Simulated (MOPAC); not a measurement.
A run for MOPAC: PM3 on CH4O (SMILES CO).

```
PM3 1SCF PRECISE CHARGE=0 THREADS=1
CH4O

C      0.28257362 1    -0.12593661 1     3.40201941 1
O      0.51564463 1     0.12182379 1     1.99656443 1
H      1.22910404 1    -0.08487593 1     3.93798257 1
H     -0.13458604 1    -1.12712432 1     3.46334478 1
H     -0.42809254 1     0.59666154 1     3.80150187 1
H      0.95718719 1     0.96878059 1     1.86042356 1
```

Output:

```
*******************************************************************************
 **                                                                           **
 **                              MOPAC v23.2.5                                **
 **                                                                           **
 *******************************************************************************
 ** MOPAC's Digital Object Identifier: https://doi.org/10.5281/zenodo.6511958 **
 **                                                                           **
 ** Please cite the open-source release paper for use of this MOPAC version:  **
 ** J. E. Moussa and J. J. P. Stewart (2026)                                  **
 ** MOPAC: An open-source semiempirical molecular orbital program             **
 ** J. Open Source Softw., 11(119), 8025, https://doi.org/10.21105/joss.08025 **
 *******************************************************************************

                              PM3 CALCULATION RESULTS

 *******************************************************************************
 *  PM3        - The PM3 Hamiltonian to be used
 *
 *
 *
 *                 CHARGE ON SYSTEM = 0
 *
 *
 *
 *  PRECISE    - TIGHTER CRITERIA TO BE USED
 *  1SCF       - DO 1 SCF AND THEN STOP
 *  THREADS=1  - MULTI-THREADING NOT USED
 *  T=         - A TIME OF 172800.0 SECONDS REQUESTED
 *  DUMP=N     - RESTART FILE WRITTEN EVERY 7200.0 SECONDS REQUESTED
 *******************************************************************************
PM3 1SCF PRECISE CHARGE=0 THREADS=1
 CH4O

   ATOM   CHEMICAL          X               Y               Z
  NUMBER   SYMBOL      (ANGSTROMS)     (ANGSTROMS)     (ANGSTROMS)

     1       C          0.28257362  *  -0.12593661  *   3.40201941  *
     2       O          0.51564463  *   0.12182379  *   1.99656443  *
     3       H          1.22910404  *  -0.08487593  *   3.93798257  *
     4       H         -0.13458604  *  -1.12712432  *   3.46334478  *
     5       H         -0.42809254  *   0.59666154  *   3.80150187  *
     6       H          0.95718719  *   0.96878059  *   1.86042356  *



          CARTESIAN COORDINATES

    NO.       ATOM           X           Y           Z

     1         C          0.2826     -0.1259      3.4020
     2         O          0.5156      0.1218      1.9966
     3         H          1.2291     -0.0849      3.9380
     4         H         -0.1346     -1.1271      3.4633
     5         H         -0.4281      0.5967      3.8015
     6         H          0.9572      0.9688      1.8604

  H: (PM3): J. J. P. STEWART, J. COMP. CHEM. 10, 209 (1989).
  C: (PM3): J. J. P. STEWART, J. COMP. CHEM. 10, 209 (1989).
  O: (PM3): J. J. P. STEWART, J. COMP. CHEM. 10, 209 (1989).

           Empirical Formula: C H4 O  =     6 atoms



      MOLECULAR POINT GROUP   :   Cs


      RHF CALCULATION, NO. OF DOUBLY OCCUPIED LEVELS = 7


 -------------------------------------------------------------------------------
 PM3 1SCF PRECISE CHARGE=0 THREADS=1
 CH4O



     1SCF WAS SPECIFIED, SO BFGS WAS NOT USED
     SCF FIELD WAS ACHIEVED


                              PM3 CALCULATION
                                                       MOPAC v23.2.5 Linux




          FINAL HEAT OF FORMATION =        -49.91909 KCAL/MOL =    -208.86149 KJ/MOL


          COSMO AREA              =         67.27 SQUARE ANGSTROMS
          COSMO VOLUME            =         48.23 CUBIC ANGSTROMS

          IONIZATION POTENTIAL    =         11.239344 EV
          HOMO LUMO ENERGIES (EV) =        -11.239  3.307
          NO. OF FILLED LEVELS    =          7
          MOLECULAR WEIGHT        =         32.0420         POINT GROUP:  Cs

          MOLECULAR DIMENSIONS (Angstroms)

            Atom       Atom       Distance
            H     6    H     4     2.85555
            O     2    H     3     1.83914
            O     2    H     5     1.55819


          SCF CALCULATIONS        =          1





   ATOM   CHEMICAL          X               Y               Z
  NUMBER   SYMBOL      (ANGSTROMS)     (ANGSTROMS)     (ANGSTROMS)

     1       C          0.28257362  *  -0.12593661  *   3.40201941  *
     2       O          0.51564463  *   0.12182379  *   1.99656443  *
     3       H          1.22910404  *  -0.08487593  *   3.93798257  *
     4       H         -0.13458604  *  -1.12712432  *   3.46334478  *
     5       H         -0.42809254  *   0.59666154  *   3.80150187  *
     6       H          0.95718719  *   0.96878059  *   1.86042356  *

                             CARTESIAN COORDINATES

   1    C        0.282573620    -0.125936610     3.402019410
   2    O        0.515644630     0.121823790     1.996564430
   3    H        1.229104040    -0.084875930     3.937982570
   4    H       -0.134586040    -1.127124320     3.463344780
   5    H       -0.428092540     0.596661540     3.801501870
   6    H        0.957187190     0.968780590     1.860423560


           Empirical Formula: C H4 O  =     6 atoms



      MOLECULAR POINT GROUP   :   Cs


                  EIGENVALUES
 -37.31375 -26.68008 -17.59378 -15.35021 -15.22864 -12.55674 -11.23934   3.30712
   3.82319   4.29853   4.35512   5.53955


              NET ATOMIC CHARGES AND DIPOLE CONTRIBUTIONS

  ATOM NO.   TYPE          CHARGE      No. of ELECS.   s-Pop       p-Pop
    1          C           0.075753        3.9242     1.12907     2.79518
    2          O          -0.330347        6.3303     1.81865     4.51170
    3          H           0.011878        0.9881     0.98812
    4          H           0.043160        0.9568     0.95684
    5          H           0.014539        0.9855     0.98546
    6          H           0.185017        0.8150     0.81498
 DIPOLE           X         Y         Z       TOTAL
 POINT-CHG.     0.148     0.425     0.931     1.034
 HYBRID         0.250     0.519     0.237     0.623
 SUM            0.398     0.944     1.168     1.554


          ATOMIC ORBITAL ELECTRON POPULATIONS

     Atom    s        px        py        pz
    1  C   1.12907   0.96820   0.98913   0.83785
    2  O   1.81865   1.83518   1.44201   1.23450
    3  H   0.98812
    4  H   0.95684
    5  H   0.98546
    6  H   0.81498

 **********************
 *                    *
 * JOB ENDED NORMALLY *
 *                    *
 **********************




 == MOPAC DONE ==
```

The run finished.

Cost: around 0.03 core-seconds (rough).
